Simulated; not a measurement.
# PH− (doublet): correlated methods under varied settings at distance P1–H2 = 4.962 Å

What do other methods and options give for PH− (doublet) at this geometry, and how long do they take?

Method: the settings change from run to run; program: unnamed code, Gaussian basis.

20 further runs of the same task are left out: 1 for a known fault of the program, 16 that didn't finish, 3 set aside as unsound or not needed.

## Step 1: What is computed

The geometry derives from a PBE0/def2-TZVPD stationary point (not a proven minimum). One bond is set to the value named and the two fragments are kept rigid.

2 atoms, charge -1, spin multiplicity 2.

Atoms are counted from 1 here; the program's logs count them from 0.

No contacts short enough for the rule that draws bonds.

## Step 2: CCSDT(Q)/B on UHF/6-31G*

Contents of in.yaml:

```yaml
crystal:
  periodic: [false, false, false]
  atoms:
    - {symbol: P, position_ang: [0.000000, 0.000000, 0.000000]}
    - {symbol: H, position_ang: [0.000000, 0.000000, 4.962000]}
basis:
  gaussian: {orbitals: "6-31G*"}
total_charge: -1
magnetization: {spin_polarized: true, initial_magnetization: 1}
correlation: {method: ccsdt_q_b, electrons: outside_noble_gas}
accuracy: high
scf: {lower_state_search: full}
```

Started as:

```bash
> dft run in.yaml --threads 1 --pin off --events-out ev --progress --plain --max-ram 2393MiB
```

Log (excerpt; [...] marks lines left out):

```text
Functional definition: HF
  name "HF"
  cite "Fock, Z. Phys. 61, 126 (1930) doi:10.1007/BF01340294"
  parent pbe
[...]
292 factors; integrals over basis functions are off by at most 3.8e-9 eV
[...]
mean field -9283.32653361 eV, -341.1559576453 hartree, gradient 2.3e-11 eV, S^2 1.754374; 28 other end points of the search recorded, 0 dependent functions left out
determinant -9283.32653361 eV, -341.1559576453 hartree, with singles and doubles -9285.55915613 eV, -341.2380050099 hartree
determinant -9283.32601233 eV, -341.1559384889 hartree, with singles and doubles -9285.55815599 eV, -341.2379682551 hartree
determinant -9282.86272313 eV, -341.1389129246 hartree, with singles and doubles -9285.17679371 eV, -341.2239534501 hartree
determinant -9282.86187383 eV, -341.1388817136 hartree, with singles and doubles -9285.17390839 eV, -341.2238474163 hartree
determinant -9282.85996421 eV, -341.1388115363 hartree, with singles and doubles -9285.17209994 eV, -341.2237809569 hartree
determinant -9281.50540868 eV, -341.0890325387 hartree, with singles and doubles -9284.28875123 eV, -341.1913184908 hartree
determinant -9281.50333577 eV, -341.0889563605 hartree, with singles and doubles -9284.28552445 eV, -341.1911999087 hartree
determinant -9281.19510610 eV, -341.0776291292 hartree, with singles and doubles -9283.34366155 eV, -341.1565870856 hartree
determinant -9281.18513118 eV, -341.0772625575 hartree, with singles and doubles -9283.31502049 eV, -341.1555345461 hartree
determinant -9280.23271575 eV, -341.0422619361 hartree, with singles and doubles -9283.88840638 eV, -341.1766060888 hartree
determinant -9279.96195540 eV, -341.0323116770 hartree, with singles and doubles -9283.43849654 eV, -341.1600722071 hartree
determinant -9279.83014640 eV, -341.0274677854 hartree, with singles and doubles -9282.28247477 eV, -341.1175891906 hartree
determinant -9283.32653361 eV, -341.1559576453 hartree, with singles and doubles -9285.55922949 eV, -341.2380077056 hartree
determinant -9283.32601233 eV, -341.1559384889 hartree, with singles and doubles -9285.55823330 eV, -341.2379710964 hartree
determinant -9282.86272313 eV, -341.1389129246 hartree, with singles and doubles -9285.18082441 eV, -341.2241015754 hartree
determinant -9282.86187383 eV, -341.1388817136 hartree, with singles and doubles -9285.17870383 eV, -341.2240236457 hartree
determinant -9282.85996421 eV, -341.1388115363 hartree, with singles and doubles -9285.17642332 eV, -341.2239398385 hartree
5 core orbitals not correlated: weight in the atoms' cores, before any rotation towards them, 1.000 or more for the frozen orbitals, at most 0.000 for the correlated occupied ones
reference -9283.32653361 eV, -341.1559576453 hartree; 4, 3 occupied and 12, 13 virtual orbitals, 292 factors
second order -1.79894654 eV of doubles, -0.00000000 eV of singles
cycle   1  -2.12596546 eV  change   -3.3e-1 eV  update   4.5e-2
[...]
cycle  46  -2.28045001 eV  change   1.1e-10 eV  update  8.2e-10
perturbative correction -0.00077573 eV, -0.0000285076 hartree
Total energy: -9285.60775935 eV, -341.2397911451 hartree
```

Wall time 3.6 s (1 thread of Arm Neoverse V2, shared host).

From the report: ⟨S²⟩ of the determinant 1.754 (pure doublet: 0.75); correlation -2.2812 eV; T1 0.009; largest double amplitude 0.06. The determinant is far from a pure spin state, so its energy mixes those of several spin states (harmless only where they are near-degenerate, as at dissociation).

## Step 3: CCSD on ROHF/STO-3G

Contents of in.yaml:

```yaml
crystal:
  periodic: [false, false, false]
  atoms:
    - {symbol: P, position_ang: [0.000000, 0.000000, 0.000000]}
    - {symbol: H, position_ang: [0.000000, 0.000000, 4.962000]}
basis:
  gaussian: {orbitals: STO-3G, point_charges: [{charge: 1.00, position_ang: [4.394, -0.516, -0.131]}]}
total_charge: -1
magnetization: {spin_polarized: false, initial_magnetization: 1}
correlation: {method: ccsd, electrons: valence}
scf: {lower_state_search: full}
output: {forces: true}
```

Launched as before.

Log (excerpt; [...] marks lines left out):

```text
Functional definition: HF
  name "HF"
  cite "Fock, Z. Phys. 61, 126 (1930) doi:10.1007/BF01340294"
  parent pbe
[...]
98 factors; integrals over basis functions are off by at most 2.3e-6 eV
[...]
mean field -9171.14882780 eV, -337.0335029937 hartree, gradient 2.2e-10 eV, S^2 0.750000; 19 other end points of the search recorded, 0 dependent functions left out
[...]
determinant -9171.14882780 eV, -337.0335029937 hartree, with singles and doubles -9171.73568930 eV, -337.0550697559 hartree
determinant -9171.14871083 eV, -337.0334986952 hartree, with singles and doubles -9171.68269549 eV, -337.0531222693 hartree
determinant -9170.94326606 eV, -337.0259487392 hartree, with singles and doubles -9171.87398129 eV, -337.0601518928 hartree
determinant -9170.40547473 eV, -337.0061852723 hartree, with singles and doubles -9171.79459904 eV, -337.0572346492 hartree
determinant -9170.30737532 eV, -337.0025801855 hartree, with singles and doubles -9171.69764075 eV, -337.0536714977 hartree
determinant -9169.97544921 eV, -336.9903821259 hartree, with no singles and doubles
[...]
unrestricted determinant -9173.58988897 eV, -337.1232103372 hartree, S^2 1.7500
5 core orbitals not correlated: weight in the atoms' cores, before any rotation towards them, 1.000 or more for the frozen orbitals, at most 0.000 for the correlated occupied ones
reference -9170.30737537 eV, -337.0025801874 hartree; 4, 3 occupied and 1, 2 virtual orbitals, 98 factors
second order -1.51406741 eV of doubles, -0.01082011 eV of singles
cycle   1  -3.18239470 eV  change   -4.3e-5 eV  update   3.4e-4
[...]
cycle 187  -3.18233883 eV  change   -5.5e-7 eV  update   1.9e-7
WARN: these amplitudes may be one of several solutions (largest doubles amplitude 0.10, level shift 8.12 eV)
WARN: in the space of 5 natural orbitals, full CI finds another state of this spin 0.102 eV below this run's state, or below the method's energy where it doesn't find this run's state
[...]
WARN: the method's energy lies above the unrestricted determinant's, so it is not that of the lowest state
Total energy: -9173.48971420 eV, -337.1195289822 hartree
Atom 0 at     0.000000     0.000000     0.000000 Å, force     0.718794    -0.084410    -0.021133 eV/Å
Atom 1 at     0.000000     0.000000     4.962000 Å, force    -0.000082     0.000010    -0.000201 eV/Å
Dipole moment:    -0.042285     0.004966     0.313436 e Å
```

It took 0.63 s on 1 thread of Arm Neoverse V2, shared host.

From the report: correlation -3.1823 eV; T1 0.757; largest double amplitude 0.10. The report flags that the cluster equations may have other roots.

## Step 4: HF/pcseg-2

Contents of in.yaml:

```yaml
crystal:
  periodic: [false, false, false]
  atoms:
    - {symbol: P, position_ang: [0.000000, 0.000000, 0.000000]}
    - {symbol: H, position_ang: [0.000000, 0.000000, 4.962000]}
basis:
  gaussian: {orbitals: pcseg-2}
total_charge: -1
magnetization: {spin_polarized: false, initial_magnetization: 1}
hamiltonian: {xc: hf}
output: {orbitals: {seedname: orbitals}}
```

Launched as before.

Log (excerpt; [...] marks lines left out):

```text
Functional definition: HF
  name "HF"
  cite "Fock, Z. Phys. 61, 126 (1930) doi:10.1007/BF01340294"
  parent pbe
[...]
390 factors; their error is unknown
[...]
mean field -9282.46553484 eV, -341.1243165241 hartree, gradient 8.3e-7 eV, S^2 0.750000; 9 other end points of the search recorded, 0 dependent functions left out
reference -9282.46553484 eV, -341.1243165241 hartree; 9, 8 occupied and 39, 40 virtual orbitals, 390 factors
Total energy: -9282.46553484 eV, -341.1243165241 hartree
```

It took 0.66 s on 1 thread of Arm Neoverse V2, shared host.

## Step 5: CCSDT on ROHF/STO-3G

Contents of in.yaml:

```yaml
crystal:
  periodic: [false, false, false]
  atoms:
    - {symbol: P, position_ang: [0.000000, 0.000000, 0.000000]}
    - {symbol: H, position_ang: [0.000000, 0.000000, 4.962000]}
basis:
  gaussian: {orbitals: STO-3G}
total_charge: -1
magnetization: {spin_polarized: false, initial_magnetization: 1}
correlation: {method: ccsdt, electrons: outside_noble_gas}
accuracy: high
scf: {lower_state_search: light}
```

The command is unchanged.

Log (excerpt; [...] marks lines left out):

```text
Functional definition: HF
  name "HF"
  cite "Fock, Z. Phys. 61, 126 (1930) doi:10.1007/BF01340294"
  parent pbe
[...]
139 factors; integrals over basis functions are off by at most 2.3e-9 eV
[...]
mean field -9167.96450727 eV, -336.9164813726 hartree, gradient 8.5e-9 eV, S^2 0.750000; 19 other end points of the search recorded, 0 dependent functions left out
[...]
determinant -9167.96450727 eV, -336.9164813726 hartree, with singles and doubles -9167.33807035 eV, -336.8934602403 hartree
determinant -9167.82169545 eV, -336.9112331351 hartree, with singles and doubles -9168.61639158 eV, -336.9404376790 hartree
determinant -9167.82021872 eV, -336.9111788662 hartree, with singles and doubles -9168.35024401 eV, -336.9306569364 hartree
determinant -9167.81073240 eV, -336.9108302503 hartree, with singles and doubles -9168.23510021 eV, -336.9264254798 hartree
determinant -9167.80349641 eV, -336.9105643328 hartree, with singles and doubles -9167.81378799 eV, -336.9109425411 hartree
[...]
determinant -9167.81073240 eV, -336.9108302503 hartree, with singles and doubles -9168.54419353 eV, -336.9377844497 hartree
determinant -9167.80349641 eV, -336.9105643328 hartree, with no singles and doubles
determinant -9167.63770081 eV, -336.9044714569 hartree, with singles and doubles -9168.54258265 eV, -336.9377252510 hartree
unrestricted determinant -9170.26147898 eV, -337.0008935261 hartree, S^2 1.7500
5 core orbitals not correlated: weight in the atoms' cores, before any rotation towards them, 1.000 or more for the frozen orbitals, at most 0.000 for the correlated occupied ones
reference -9167.82021872 eV, -336.9111788662 hartree; 4, 3 occupied and 1, 2 virtual orbitals, 139 factors
second order -0.26726404 eV of doubles, -0.00000000 eV of singles
cycle   1  -0.38276259 eV  change   -1.2e-1 eV  update   4.6e-2
[...]
cycle  28  -0.80966234 eV  change  -5.4e-10 eV  update  1.5e-10
WARN: in the space of 5 natural orbitals, full CI finds another state of this spin 1.628 eV below this run's state, or below the method's energy where it doesn't find this run's state
WARN: the method's energy lies above the unrestricted determinant's, so it is not that of the lowest state
Total energy: -9168.62988106 eV, -336.9409334085 hartree
```

Run time: 0.84 s. Hardware: 1 thread of Arm Neoverse V2, shared host.

From the report: correlation -0.8097 eV; T1 0.000; largest double amplitude 0.50. The report marks this result as in doubt.

## Step 6: HF/cc-pVTZ

Contents of in.yaml:

```yaml
crystal:
  periodic: [false, false, false]
  atoms:
    - {symbol: P, position_ang: [0.000000, 0.000000, 0.000000]}
    - {symbol: H, position_ang: [0.000000, 0.000000, 4.962000]}
basis:
  gaussian: {orbitals: cc-pVTZ}
total_charge: -1
magnetization: {spin_polarized: false, initial_magnetization: 1}
hamiltonian: {xc: hf}
output: {orbitals: {seedname: orbitals}}
```

Same command.

Log (excerpt; [...] marks lines left out):

```text
Functional definition: HF
  name "HF"
  cite "Fock, Z. Phys. 61, 126 (1930) doi:10.1007/BF01340294"
  parent pbe
[...]
418 factors; their error is unknown
[...]
mean field -9282.43055663 eV, -341.1230310989 hartree, gradient 1.0e-6 eV, S^2 0.750000; 9 other end points of the search recorded, 0 dependent functions left out
reference -9282.43055663 eV, -341.1230310989 hartree; 9, 8 occupied and 39, 40 virtual orbitals, 418 factors
Total energy: -9282.43055663 eV, -341.1230310989 hartree
```

It took 0.75 s on 1 thread of Arm Neoverse V2, shared host.

## Step 7: CCSDT on UHF/6-31++G**

Contents of in.yaml:

```yaml
crystal:
  periodic: [false, false, false]
  atoms:
    - {symbol: P, position_ang: [0.000000, 0.000000, 0.000000]}
    - {symbol: H, position_ang: [0.000000, 0.000000, 4.962000]}
basis:
  gaussian: {orbitals: "6-31++G**"}
total_charge: -1
magnetization: {spin_polarized: true, initial_magnetization: 1}
correlation: {method: ccsdt, electrons: outside_noble_gas}
scf: {lower_state_search: full}
```

Same command.

Log (excerpt; [...] marks lines left out):

```text
Functional definition: HF
  name "HF"
  cite "Fock, Z. Phys. 61, 126 (1930) doi:10.1007/BF01340294"
  parent pbe
[...]
396 factors; integrals over basis functions are off by at most 2.4e-7 eV
[...]
mean field -9283.82431792 eV, -341.1742508813 hartree, gradient 2.2e-6 eV, S^2 1.770847; 26 other end points of the search recorded, 0 dependent functions left out
determinant -9283.82431792 eV, -341.1742508813 hartree, with singles and doubles -9286.21861893 eV, -341.2622398207 hartree
determinant -9283.81623976 eV, -341.1739540145 hartree, with singles and doubles -9286.21348128 eV, -341.2620510155 hartree
determinant -9283.36694598 eV, -341.1574427727 hartree, with singles and doubles -9285.81675056 eV, -341.2474714303 hartree
determinant -9283.36565393 eV, -341.1573952907 hartree, with singles and doubles -9285.82252398 eV, -341.2476835996 hartree
[...]
determinant -9283.36694598 eV, -341.1574427727 hartree, with singles and doubles -9285.84068775 eV, -341.2483511058 hartree
determinant -9283.36565393 eV, -341.1573952907 hartree, with singles and doubles -9285.86967141 eV, -341.2494162357 hartree
determinant -9283.36290578 eV, -341.1572942979 hartree, with singles and doubles -9285.83345460 eV, -341.2480852927 hartree
5 core orbitals not correlated: weight in the atoms' cores, before any rotation towards them, 1.000 or more for the frozen orbitals, at most 0.000 for the correlated occupied ones
reference -9283.81623976 eV, -341.1739540145 hartree; 4, 3 occupied and 20, 21 virtual orbitals, 396 factors
second order -1.92956919 eV of doubles, -0.00000000 eV of singles
cycle   1  -2.26358341 eV  change   -3.3e-1 eV  update   5.5e-2
[...]
cycle  79  -2.45565266 eV  change   -3.3e-7 eV  update   6.3e-7
WARN: the results are in doubt because among natural orbitals the method converges to other amplitudes
Total energy: -9286.27189242 eV, -341.2641975853 hartree
In doubt: among natural orbitals the method converges to other amplitudes
```

Run time: 7 s. Hardware: 1 thread of Arm Neoverse V2, shared host.

From the report: ⟨S²⟩ of the determinant 1.767 (pure doublet: 0.75); correlation -2.4557 eV; T1 0.026; largest double amplitude 0.24. The determinant is far from a pure spin state, so its energy mixes those of several spin states (harmless only where they are near-degenerate, as at dissociation). The program marks this result as in doubt; its last lines say why.

## Step 8: MP2 on ROHF/pcseg-2

Contents of in.yaml:

```yaml
crystal:
  periodic: [false, false, false]
  atoms:
    - {symbol: P, position_ang: [0.000000, 0.000000, 0.000000]}
    - {symbol: H, position_ang: [0.000000, 0.000000, 4.962000]}
basis:
  gaussian: {orbitals: pcseg-2}
total_charge: -1
magnetization: {spin_polarized: false, initial_magnetization: 1}
correlation: {method: mp2, electrons: all}
```

The command is unchanged.

Log (excerpt; [...] marks lines left out):

```text
Functional definition: HF
  name "HF"
  cite "Fock, Z. Phys. 61, 126 (1930) doi:10.1007/BF01340294"
  parent pbe
[...]
280 factors; integrals over basis functions are off by at most 5.9e-4 eV
[...]
mean field -9282.46583277 eV, -341.1243274730 hartree, gradient 1.4e-6 eV, S^2 0.750000; 18 other end points of the search recorded, 0 dependent functions left out
[...]
unrestricted determinant -9284.22327063 eV, -341.1889121231 hartree, S^2 1.7576
reference -9282.46583277 eV, -341.1243274730 hartree; 9, 8 occupied and 39, 40 virtual orbitals, 280 factors
second order -4.47997911 eV of doubles, -0.00098779 eV of singles
Total energy: -9286.94679967 eV, -341.2889999694 hartree
```

Run time: 1.1 s. Hardware: 1 thread of Arm Neoverse V2, shared host.

## Step 9: BCCD/6-31++G**

Contents of in.yaml:

```yaml
crystal:
  periodic: [false, false, false]
  atoms:
    - {symbol: P, position_ang: [0.000000, 0.000000, 0.000000]}
    - {symbol: H, position_ang: [0.000000, 0.000000, 4.962000]}
basis:
  gaussian: {orbitals: "6-31++G**"}
total_charge: -1
magnetization: {spin_polarized: true, initial_magnetization: 1}
hamiltonian: {xc: {name: r2SCAN}, pseudopotentials: {relativity: scalar}}
correlation: {method: bccd, electrons: outside_noble_gas}
output: {forces: true}
```

The command is unchanged.

Log (excerpt; [...] marks lines left out):

```text
Functional definition: r2SCAN
  name "r2SCAN"
  cite "Furness, Kaplan, Ning, Perdew & Sun, J. Phys. Chem. Lett. 11, 8208 (2020) doi:10.1021/acs.jpclett.0c02405"
  cite "Furness, Kaplan, Ning, Perdew & Sun, J. Phys. Chem. Lett. 11, 9248 (2020) doi:10.1021/acs.jpclett.0c03077"
  parent r2scan
[...]
249 factors; integrals over basis functions are off by at most 1.0e-3 eV
[...]
mean field -9319.57812998 eV, -342.4881792399 hartree, gradient 7.2e-11 eV, S^2 1.780919; 14 other end points of the search recorded, 0 dependent functions left out
5 core orbitals not correlated: weight in the atoms' cores, before any rotation towards them, 1.000 or more for the frozen orbitals, at most 0.000 for the correlated occupied ones
reference -9303.00033992 eV, -341.8789566920 hartree; 4, 3 occupied and 20, 21 virtual orbitals, 249 factors
second order -2.20641957 eV of doubles, -0.21548915 eV of singles
cycle   1  -2.56791873 eV  change   -6.4e-1 eV  update   8.4e-2
[...]
cycle  53  -3.09133533 eV  change  -9.2e-11 eV  update  2.9e-10
WARN: these amplitudes may be one of several solutions (largest doubles amplitude 0.06, level shift 5.34 eV)
[...]
Total energy: -9306.09167525 eV, -341.9925611700 hartree
Relativity: scalar
Atom 0 at     0.000000     0.000000     0.000000 Å, force     0.000000     0.000000     0.005959 eV/Å
Atom 1 at     0.000000     0.000000     4.962000 Å, force     0.000000    -0.000000    -0.005959 eV/Å
Dipole moment:    -0.000000     0.000000     0.218693 e Å
```

Run time: 18 s. Hardware: 1 thread of Arm Neoverse V2, shared host.

From the report: ⟨S²⟩ of the determinant 1.781 (pure doublet: 0.75); correlation -3.0913 eV; largest double amplitude 0.06. The determinant is far from a pure spin state, so its energy mixes those of several spin states (harmless only where they are near-degenerate, as at dissociation). The report flags that the cluster equations may have other roots.

## Step 10: HF/def2-SVP

Contents of in.yaml:

```yaml
crystal:
  periodic: [false, false, false]
  atoms:
    - {symbol: P, position_ang: [0.000000, 0.000000, 0.000000]}
    - {symbol: H, position_ang: [0.000000, 0.000000, 4.962000]}
basis:
  gaussian: {orbitals: def2-SVP}
total_charge: -1
magnetization: {spin_polarized: false, initial_magnetization: 1}
hamiltonian: {xc: hf}
output: {forces: true, orbitals: {seedname: orbitals}}
```

Same command.

Log (excerpt; [...] marks lines left out):

```text
Functional definition: HF
  name "HF"
  cite "Fock, Z. Phys. 61, 126 (1930) doi:10.1007/BF01340294"
  parent pbe
[...]
210 factors; integrals over basis functions are off by at most 3.3e-5 eV
[...]
mean field -9278.43101942 eV, -340.9760508174 hartree, gradient 2.2e-10 eV, S^2 0.750000; 10 other end points of the search recorded, 0 dependent functions left out
[...]
reference -9278.43101942 eV, -340.9760508174 hartree; 9, 8 occupied and 14, 15 virtual orbitals, 210 factors
Total energy: -9278.43101942 eV, -340.9760508174 hartree
Atom 0 at     0.000000     0.000000     0.000000 Å, force     0.000000    -0.000000     0.016760 eV/Å
Atom 1 at     0.000000     0.000000     4.962000 Å, force     0.000000    -0.000000    -0.016760 eV/Å
Dipole moment:     0.000000     0.000000     0.295659 e Å
```

It took 0.27 s on 1 thread of Arm Neoverse V2, shared host.

## Step 11: The runs in one table

Where basis and cores are those of an earlier FCI/6-31++G** run (-9286.3091 eV), and the state is the same kind, the miss against it is given. † marks a result that the program doubts.

| level | correlated | functions | energy (eV) | from FCI (meV) | time |
| --- | --- | --- | --- | --- | --- |
| CCSDT(Q)/B on UHF/6-31G* | outside noble gas | 21 | -9285.6078 |  | 3.6 s |
| CCSD on ROHF/STO-3G (beside a point charge) † | valence | 10 | -9173.4897 |  | 0.63 s |
| HF/pcseg-2 |  | 48 | -9282.4655 |  | 0.66 s |
| CCSDT on ROHF/STO-3G † | outside noble gas | 10 | -9168.6299 |  | 0.84 s |
| HF/cc-pVTZ |  | 48 | -9282.4306 |  | 0.75 s |
| CCSDT on UHF/6-31++G** † | outside noble gas | 29 | -9286.2719 | 37.2 | 7 s |
| MP2 on ROHF/pcseg-2 | all | 48 | -9286.9468 |  | 1.1 s |
| BCCD/6-31++G** (on r2SCAN orbitals, relativity set) † | outside noble gas | 29 | -9306.0917 |  | 18 s |
| HF/def2-SVP |  | 23 | -9278.4310 |  | 0.27 s |

## Step 12: Outcome

| quantity | value |
| --- | --- |
| runs | 9 |
| quickest | HF/def2-SVP, 0.27 s |
| slowest | BCCD/6-31++G** (on r2SCAN orbitals, relativity set) †, 18 s |

What this shows: Total energies in different bases, with other cores or another treatment of relativity can't be set against each other. BCCD/6-31++G** (on r2SCAN orbitals, relativity set) † took 65 times as long as HF/def2-SVP; the jobs differ in more than the method.
